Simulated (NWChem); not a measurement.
# wB97X/jorge-DZP run of PH3 (SMILES P)

Aim: the vertical ionisation energy of PH3 at wB97X/jorge-DZP, from 2 runs. 

The results are computed with NWChem 7.3.0.

1 further run of the same task is left out (set aside as unsound or not needed).

**The experiment to reproduce.**

NIST CCCBDB quotes, for the gas: dipole moment 0.58 D.

The runs below are set against these values where they give the same quantity.

## Step 1: The structure to begin with

The species is PH3 (4 atoms), meant as a singlet with charge 0. SMILES: `P`. The coordinates come from a PBE0-D4/def2-TZVP relaxation.

Bond lengths: P1–H2 1.420 Å, P1–H3 1.420 Å, P1–H4 1.420 Å. Angles: H2–P1–H3 93.1°, H2–P1–H4 93.1°, H3–P1–H4 93.1°.

## Step 2: The energy at wB97X/jorge-DZP

h3p.nw reads:

```
START h3p
TITLE "H3P"
memory 2200 mb

GEOMETRY noautosym nocenter noautoz
  P     0.346000   -0.326500   -0.332800
  H     0.630900   -0.034000    1.027000
  H    -1.005500   -0.663000   -0.057200
  H     0.028700    1.023500   -0.636900
END

BASIS "ao basis" spherical bse
  * library jorge-DZP
END

DFT
  xc wb97x
  grid fine
  convergence energy 1e-08
  maxiter 100
  mulliken
  noprint "final vectors analysis"
END

TASK dft energy
```

The run is started by

```
$ nwchem h3p.nw > h3p.out
```

What it wrote:

```text
[...]
          Wavefunction type:  closed shell.
          No. of atoms     :     4
          No. of electrons :    18
[...]
          Charge           :     0
          Spin multiplicity:     1
[...]
          AO basis - number of functions:    39
[...]
              XC Information
              --------------
                       wb97x  Method XC Functional
                     Hartree-Fock (Exact) Exchange  1.000
                         wb97x Exchange Functional  1.000
                      wb97x Correlation Functional  1.000
[...]
 d= 0,ls=0.0,diis     1   -343.1183532315 -3.61D+02  5.33D-03  1.59D+00     0.7
[...]
 d= 0,ls=0.0,diis     7   -343.1316122742 -8.54D-09  1.90D-06  2.38D-09     4.0
         Total DFT energy =     -343.131612274151
      One electron energy =     -508.561436018908
           Coulomb energy =      172.204661491797
    Exchange-Corr. energy =      -24.317460859340
 Nuclear repulsion energy =       17.542623112300
[...]
      Total Density - Mulliken Population Analysis
     ---------------------------------------------
    Atom       Charge   Shell Charges
 -----------   ------   -------------------------------------------------------
    1 P   15    15.05   0.33  0.75  0.75  0.15  1.99  1.06  0.61  5.45  0.65  1.77  1.41  0.12
    2 H    1     0.98   0.71  0.25  0.02
    3 H    1     0.98   0.71  0.25  0.02
    4 H    1     0.98   0.71  0.25  0.02
[...]
```

Wall time 4.8 s (1 thread of Intel Xeon Platinum 8488C (Sapphire Rapids), shared host); peak memory 0.11 GiB.

## Step 3: The doublet cation

work.nw reads:

```
start work
title "H3P wB97X"
memory total 2200 mb
charge 1

geometry units angstroms noautosym nocenter noautoz
   P      0.346000    -0.326500    -0.332800
   H      0.630900    -0.034000     1.027000
   H     -1.005500    -0.663000    -0.057200
   H      0.028700     1.023500    -0.636900
end

basis spherical bse
   * library jorge-DZP
end

dft
   xc wb97x
   mult 2
   grid fine
   convergence energy 1e-08
   iterations 100
   mulliken
   print low
end

task dft
```

The run is started by

```
$ nwchem work.nw > work.out
```

What it wrote:

```text
[...]
 d= 0,ls=0.0,diis     1   -342.5882560227 -3.60D+02  1.75D-02  1.42D+00     0.8
[...]
 d= 0,ls=0.0,diis     9   -342.7436975123 -7.75D-09  4.19D-07  9.50D-11     6.0
[...]
         Total DFT energy =     -342.743697512334
      One electron energy =     -502.487365266694
           Coulomb energy =      166.229831477005
    Exchange-Corr. energy =      -24.028786834945
 Nuclear repulsion energy =       17.542623112300
[...]
      Total Density - Mulliken Population Analysis
     ---------------------------------------------
    Atom       Charge   Shell Charges
 -----------   ------   -------------------------------------------------------
    1 P   15    14.55   0.33  0.75  0.75  0.15  1.99  1.10  0.47  5.45  0.65  1.81  0.99  0.11
    2 H    1     0.82   0.67  0.13  0.02
    3 H    1     0.82   0.67  0.13  0.02
    4 H    1     0.82   0.67  0.13  0.02
[...]
      <S2> =      0.7517 (Exact =     0.7500)
[...]
```

It took 6.6 s on 1 thread of Intel Xeon Platinum 8488C (Sapphire Rapids), shared host; peak memory 0.11 GiB.

## Step 4: What came out

At wB97X/jorge-DZP:

```
                                          quantity          value
                         singlet PH3: total energy  -343.13161 Eh
                        singlet PH3: dipole moment         0.88 D
                      doublet cation: total energy  -342.74370 Eh
                              doublet cation: ⟨S²⟩          0.752
vertical ionisation energy (to the doublet cation)      10.556 eV
```

What this shows: Removing an electron at fixed nuclei costs 10.56 eV (243 kcal/mol). At wB97X/jorge-DZP: The measured dipole moment is 0.58 D (NIST CCCBDB); the computed value is 0.30 D (51 %) too high. Mulliken charges (doublet cation) run from +0.18 on H2 to +0.45 on P1.
